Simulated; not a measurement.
# C3H3F: reading failed and doubtful runs

Aim: try 3 inputs for C3H3F as typed, read how each ends, and find what has to change.

Computed with an electronic-structure code, Gaussian basis. Level: the settings change from run to run.

### Step 1. The molecule

An earlier PBE0-D4 in a triple-zeta def2 set relaxation fixed the geometry.

SMILES `FC1C=C1`, 7 atoms, charge 0, spin multiplicity 1.

Atoms are counted from 1 here; the program's logs count them from 0.

Bond lengths: F1–C2 1.387 Å, C2–C3 1.459 Å, C2–C4 1.459 Å, C2–H5 1.087 Å, C3–C4 1.300 Å, C3–H6 1.077 Å, C4–H7 1.077 Å. Angles: F1–C2–C3 118.4°, F1–C2–C4 118.4°, F1–C2–H5 108.2°, C3–C2–C4 52.9°, C3–C2–H5 124.9°, C4–C2–H5 124.9°, C2–C3–C4 63.5°, C2–C3–H6 147.0°, C4–C3–H6 149.4°, C2–C4–C3 63.5°, C2–C4–H7 147.0°, C3–C4–H7 149.4°.

### Step 2. Input 1

in.yaml

```yaml
crystal:
  periodic: [false, false, false]
  atoms:
    - {symbol: F, position_ang: [-3.366959, -2.158337, 0.023649]}
    - {symbol: C, position_ang: [-1.141562, -0.328433, -0.981346]}
    - {symbol: C, position_ang: [0.401780, 1.511082, 1.148738]}
    - {symbol: C, position_ang: [1.826316, -0.763731, 0.161116]}
    - {symbol: H, position_ang: [-1.661597, 0.319457, -3.223718]}
    - {symbol: H, position_ang: [0.310083, 3.395321, 2.583920]}
    - {symbol: H, position_ang: [3.766801, -2.124737, 0.187322]}
basis:
  gaussian: {orbitals: cc-pVDZ}
magnetization: {spin_polarized: true, initial_magnetization: 0}
hamiltonian: {xc: {name: CAM-B3LYP}, dispersion: d3bj}
output: {forces: true}
```

The run is started by

```console
$ dft run in.yaml --threads 2 --pin off --events-out ev --progress --plain --max-ram 4352MiB
```

Standard output (excerpt; [...] marks lines left out):

```text
Functional definition: CAM-B3LYP
  name "CAM-B3LYP"
  cite "Yanai, Tew & Handy, Chem. Phys. Lett. 393, 51 (2004) doi:10.1016/j.cplett.2004.06.011"
  cite "Iikura, Tsuneda, Yanai & Hirao, J. Chem. Phys. 115, 3540 (2001) doi:10.1063/1.1383587"
  cite "Becke, Phys. Rev. A 38, 3098 (1988) doi:10.1103/PhysRevA.38.3098"
  cite "Lee, Yang & Parr, Phys. Rev. B 37, 785 (1988) doi:10.1103/PhysRevB.37.785"
  cite "Vosko, Wilk & Nusair, Can. J. Phys. 58, 1200 (1980) doi:10.1139/p80-159"
[...]
  # Exact exchange under (alpha + beta erf(omega r))/r, Becke's under what is left of 1/r.
[...]
656 factors; integrals over basis functions are off by at most 5.0e-4 eV
231 factors; integrals over basis functions are off by at most 3.5e-5 eV
[...]
mean field -5843.08847941 eV, -214.7295410306 hartree, gradient 5.2e-10 eV, S^2 4.353167; 15 other end points of the search recorded, 0 dependent functions left out
[...]
reference -5843.08864847 eV, -214.7295472434 hartree; 15, 15 occupied and 56, 56 virtual orbitals, 656 factors
Total energy: -5843.16260994 eV, -214.7322652774 hartree
Atom 0 at    -3.366959    -2.158337     0.023649 Å, force     0.080675     0.077002    -0.043385 eV/Å
Atom 1 at    -1.141562    -0.328433    -0.981346 Å, force    -0.057085     0.163334    -0.529794 eV/Å
Atom 2 at     0.401780     1.511082     1.148738 Å, force     0.123301     0.350554     0.319588 eV/Å
Atom 3 at     1.826316    -0.763731     0.161116 Å, force     0.170596    -0.194444    -0.058276 eV/Å
Atom 4 at    -1.661597     0.319457    -3.223718 Å, force     0.164670    -0.204096     0.713275 eV/Å
Atom 5 at     0.310083     3.395321     2.583920 Å, force     0.025071    -0.625308    -0.460070 eV/Å
Atom 6 at     3.766801    -2.124737     0.187322 Å, force    -0.507227     0.432958     0.058661 eV/Å
Dipole moment:    -0.057536     0.035303     0.110872 e Å
```

Run time: 79 s. Hardware: 2 threads of Arm Neoverse V1, shared host.

**Diagnosis.** The run converged, but a converged run isn't a right one. The geometry is stretched to more than twice its size. The shortest distance is 2.37 Å (C4–H7), against 1.08 Å in the relaxed molecule. Its energy is no property of the relaxed molecule. To mend it, use the relaxed coordinates.

### Step 3. Input 2

in.yaml

```yaml
crystal:
  periodic: [false, false, false]
  atoms:
    - {symbol: F, position_ang: [-1.530436, -0.981062, 0.010749]}
    - {symbol: C, position_ang: [-0.518892, -0.149288, -0.446066]}
    - {symbol: C, position_ang: [0.182627, 0.686855, 0.522154]}
    - {symbol: C, position_ang: [0.830144, -0.347150, 0.073235]}
    - {symbol: H, position_ang: [-0.755271, 0.145208, -1.465326]}
    - {symbol: H, position_ang: [0.140947, 1.543328, 1.174509]}
    - {symbol: H, position_ang: [1.712182, -0.965789, 0.085146]}
basis:
  gaussian: {orbitals: "6-311G**"}
hamiltonian: {xc: {name: wPBEh}}
scf: {lower_state_search: full}
output: {forces: true}
```

The command is unchanged.

Standard output:

```text
Error: <dir> can't be read: No such file or directory (os error 2)
```

It took 0.05 s on 2 threads of Arm Neoverse V1, shared host.

What is wrong: The program refused the input before any cycle. Its message: «<dir> can't be read: No such file or directory (os error 2)» The program finds no basis under the name given. Fix: name a listed orbital basis.

### Step 4. Input 3

in.yaml

```yaml
crystal:
  periodic: [false, false, false]
  atoms:
    - {symbol: F, position_ang: [-1.530436, -0.981062, 0.010749]}
    - {symbol: C, position_ang: [-0.518892, -0.149288, -0.446066]}
    - {symbol: C, position_ang: [0.182627, 0.686855, 0.522154]}
    - {symbol: C, position_ang: [0.830144, -0.347150, 0.073235]}
    - {symbol: H, position_ang: [-0.755271, 0.145208, -1.465326]}
    - {symbol: H, position_ang: [0.140947, 1.543328, 1.174509]}
    - {symbol: H, position_ang: [1.712182, -0.965789, 0.085146]}
basis:
  gaussian: {orbitals: cc-pVTZ-rifit, nuclear_model: gaussian}
hamiltonian: {xc: {name: BLYP}, dispersion: d4}
```

Same command.

Standard output (excerpt; [...] marks lines left out):

```text
Functional definition: BLYP
  name "BLYP"
  cite "Becke, Phys. Rev. A 38, 3098 (1988) doi:10.1103/PhysRevA.38.3098"
  cite "Lee, Yang & Parr, Phys. Rev. B 37, 785 (1988) doi:10.1103/PhysRevB.37.785"
[...]
1058 factors; their error is unknown
[...]
a density is far from that of the atoms, so the factors are made again for it
2494 factors; integrals over basis functions are off by at most 8.3e-4 eV
mean field -5860.35634032 eV, -215.3641232146 hartree, gradient 8.9e-5 eV, S^2 0.000000; 0 other end points of the search recorded, 0 dependent functions left out
reference -5860.35652159 eV, -215.3641298760 hartree; 15, 15 occupied and 399, 399 virtual orbitals, 2494 factors
Total energy: -5860.57710853 eV, -215.3722362965 hartree
```

Run time: 17 s. Hardware: 2 threads of Arm Neoverse V1, shared host; peak memory 1.9 GiB.

Diagnosis: The run converged, but a converged run isn't a right one. The set cc-pVTZ-rifit is made for fitting, not for orbitals. Its energy is that of an unsuitable basis. To mend it, name an orbital basis such as cc-pVTZ, and keep the fitting set for the fitting key.

### Step 5. How the tries ended

| input | level | ended | cause | time |
| --- | --- | --- | --- | --- |
| 1 | CAM-B3LYP/cc-pVDZ | converged | the geometry is stretched to more than twice its size | 79 s |
| 2 | wPBEh/6-311G** | refused | the program finds no basis under the name given | 0.05 s |
| 3 | BLYP/cc-pVTZ-rifit | converged | the set cc-pVTZ-rifit is made for fitting, not for orbitals | 17 s |

2 converged, 1 refused. A refusal costs next to no computing time. The dangerous case is the input that converges on a wrong geometry, charge, spin, basis or grid: often only a look at the input shows it.
